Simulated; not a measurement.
# Si₂F (doublet): trial inputs and their diagnosis

2 inputs are run for Si₂F (doublet) as typed; the log has to tell whether the result can be used and what must change.

Program: an electronic-structure code, Gaussian basis. Level of theory: the settings change from run to run. These are calculated values, not measurements.

29 further runs of the same task are left out: 8 for a known fault of the program, 7 that didn't finish, 14 set aside as unsound or not needed.

### Step 1. The geometry

The geometry is a PBE0/def2-TZVP stationary point (not a proven minimum).

3 atoms, charge 0, spin multiplicity 2.

Atoms are counted from 1 here; the program's logs count them from 0.

Bond lengths: F1–Si2 1.592 Å, Si2–Si3 2.130 Å. Angles: F1–Si2–Si3 180.0°.

### Step 2. Attempt 1

Input file in.yaml:

```yaml
crystal:
  periodic: [false, false, false]
  atoms:
    - {symbol: F, position_ang: [0.000000, 0.000000, -1.771600]}
    - {symbol: Si, position_ang: [0.000000, 0.000000, -0.179400]}
    - {symbol: Si, position_ang: [0.000000, 0.000000, 1.951000]}
basis:
  gaussian: {orbitals: cc-pVDZ}
magnetization: {spin_polarized: false, initial_magnetization: 1}
hamiltonian: {pseudopotentials: {relativity: none}}
correlation: {method: fic_mrcisd_q, electrons: outside_noble_gas}
scf: {lower_state_search: off}
output: {forces: true}
```

The run is started by

```
$ dft run in.yaml --threads 1 --pin off --events-out ev --progress --plain --max-ram 2393MiB
```

Output:

```text
Error: this correlation method needs an active space: name one as the reference
```

It took 0.03 s on 1 thread of Arm Neoverse V2, shared host.

**Diagnosis.** The run was refused. This method needs an active space and has none. To mend it, add an active_space block.

### Step 3. Attempt 2

Input file in.yaml:

```yaml
crystal:
  periodic: [false, false, false]
  atoms:
    - {symbol: F, position_ang: [0.000000, 0.000000, -1.771600]}
    - {symbol: Si, position_ang: [0.000000, 0.000000, -0.179400]}
    - {symbol: Si, position_ang: [0.000000, 0.000000, 1.951000]}
basis:
  gaussian: {orbitals: cc-pVDZ}
magnetization: {spin_polarized: true, initial_magnetization: 5}
correlation: {method: ccsd_t, electrons: outside_noble_gas, diis_vectors: 2}
scf: {lower_state_search: light}
output: {forces: true}
```

The command is unchanged.

Output:

```text
Functional definition: HF
  name "HF"
  cite "Fock, Z. Phys. 61, 126 (1930) doi:10.1007/BF01340294"
  parent pbe
  exchange = exact_x
  correlation = 0
499 factors; integrals over basis functions are off by at most 8.6e-4 eV
mean field evaluation 1: about -18422.4139 eV, gradient 1.3e1 eV
mean field evaluation 2: about -18422.5087 eV, gradient 1.3e1 eV
mean field evaluation 4: about -18424.2828 eV, gradient 3.8e0 eV
mean field evaluation 8: about -18424.5244 eV, gradient 3.1e-1 eV
mean field evaluation 16: about -18424.5321 eV, gradient 3.8e-6 eV
mean field evaluation 32: about -18424.5321 eV, gradient 3.1e-3 eV
mean field evaluation 64: about -18413.1853 eV, gradient 3.3e1 eV
mean field evaluation 96: about -18424.5296 eV, gradient 1.3e-1 eV
mean field evaluation 128: about -18424.4395 eV, gradient 1.3e0 eV
mean field evaluation 160: about -18419.4779 eV, gradient 3.9e-6 eV
mean field evaluation 192: about -18412.2295 eV, gradient 3.4e1 eV
mean field evaluation 224: about -18418.0133 eV, gradient 1.7e1 eV
mean field evaluation 256: about -18418.3117 eV, gradient 1.2e0 eV
mean field evaluation 288: about -18424.5321 eV, gradient 2.6e-3 eV
mean field evaluation 320: about -18420.3980 eV, gradient 3.2e-2 eV
mean field evaluation 352: about -18419.2783 eV, gradient 2.6e0 eV
mean field evaluation 384: about -18412.1125 eV, gradient 3.3e1 eV
mean field evaluation 416: about -18419.3632 eV, gradient 1.2e-2 eV
mean field evaluation 448: about -18417.4127 eV, gradient 4.5e-2 eV
mean field -18424.53214887 eV, -677.0890678747 hartree, gradient 3.8e-6 eV, S^2 8.758669; 16 other end points of the search recorded, 0 dependent functions left out
determinant -18424.53214887 eV, -677.0890678747 hartree, with singles and doubles -18432.95586346 eV, -677.3986336760 hartree
determinant -18424.14590618 eV, -677.0748737174 hartree, with singles and doubles -18432.28213992 eV, -677.3738747925 hartree
determinant -18419.47786522 eV, -676.9033263764 hartree, with singles and doubles -18427.56871038 eV, -677.2006594517 hartree
determinant -18419.36322440 eV, -676.8991134039 hartree, with singles and doubles -18427.44985605 eV, -677.1962916358 hartree
11 core orbitals not correlated: weight in the atoms' cores, before any rotation towards them, 1.000 or more for the frozen orbitals, at most 0.000 for the correlated occupied ones
reference -18424.53214887 eV, -677.0890678747 hartree; 10, 5 occupied and 29, 34 virtual orbitals, 499 factors
second order -7.83515637 eV of doubles, -0.00000000 eV of singles
cycle   1  -8.42514422 eV  change   -1.4e-3 eV  update   2.3e-3
cycle   2  -8.42482729 eV  change    3.2e-4 eV  update   1.7e-3
cycle   3  -8.42516963 eV  change   -3.4e-4 eV  update   1.1e-3
cycle   4  -8.42548837 eV  change   -3.2e-4 eV  update   2.8e-4
cycle   5  -8.42604237 eV  change   -5.5e-4 eV  update   1.4e-4
cycle   6  -8.42614042 eV  change   -9.8e-5 eV  update   5.7e-5
cycle   7  -8.42617670 eV  change   -3.6e-5 eV  update   2.6e-5
cycle   8  -8.42620206 eV  change   -2.5e-5 eV  update   1.7e-5
cycle   9  -8.42620152 eV  change    5.3e-7 eV  update   9.5e-6
cycle  10  -8.42619611 eV  change    5.4e-6 eV  update   5.7e-6
cycle  11  -8.42618836 eV  change    7.7e-6 eV  update   3.6e-6
cycle  12  -8.42618653 eV  change    1.8e-6 eV  update   1.5e-6
cycle  13  -8.42618519 eV  change    1.3e-6 eV  update   7.5e-7
cycle  14  -8.42618457 eV  change    6.2e-7 eV  update   4.2e-7
cycle  15  -8.42618457 eV  change    5.7e-9 eV  update   2.3e-7
cycle  16  -8.42618467 eV  change   -1.0e-7 eV  update   1.6e-7
cycle  17  -8.42618475 eV  change   -8.3e-8 eV  update   1.0e-7
cycle  18  -8.42618481 eV  change   -6.3e-8 eV  update   5.5e-8
perturbative correction -0.21988119 eV, -0.0080804846 hartree
the calculation of the forces begins
Total energy: -18433.17821487 eV, -677.4068049396 hartree
Atom 0 at     0.000000     0.000000    -1.771600 Å, force    -0.000000     0.000000    -3.795963 eV/Å
Atom 1 at     0.000000     0.000000    -0.179400 Å, force     0.000000    -0.000000    -0.904205 eV/Å
Atom 2 at     0.000000     0.000000     1.951000 Å, force    -0.000000     0.000000     4.700168 eV/Å
Dipole moment:    -0.000000     0.000000     0.417049 e Å
```

Wall time 9 s (1 thread of Arm Neoverse V2, shared host).

**Diagnosis.** The run converged, which proves nothing about the input. Far too many unpaired electrons are asked for. Its energy belongs to the state of multiplicity 6, not to the doublet that was meant. Fix: set initial_magnetization to that of the wanted state.

### Step 4. Summary

| attempt | level | ended | cause | time |
| --- | --- | --- | --- | --- |
| 1 | 'fic_mrcisd_q'/cc-pVDZ | refused | this method needs an active space and has none | 0.03 s |
| 2 | CCSD(T) on UHF/cc-pVDZ | converged | far too many unpaired electrons are asked for | 9 s |

1 refused, 1 converged. The input that converges on a wrong geometry or spin is the dangerous one: no error points at it, so geometry and ⟨S²⟩ have to be checked.
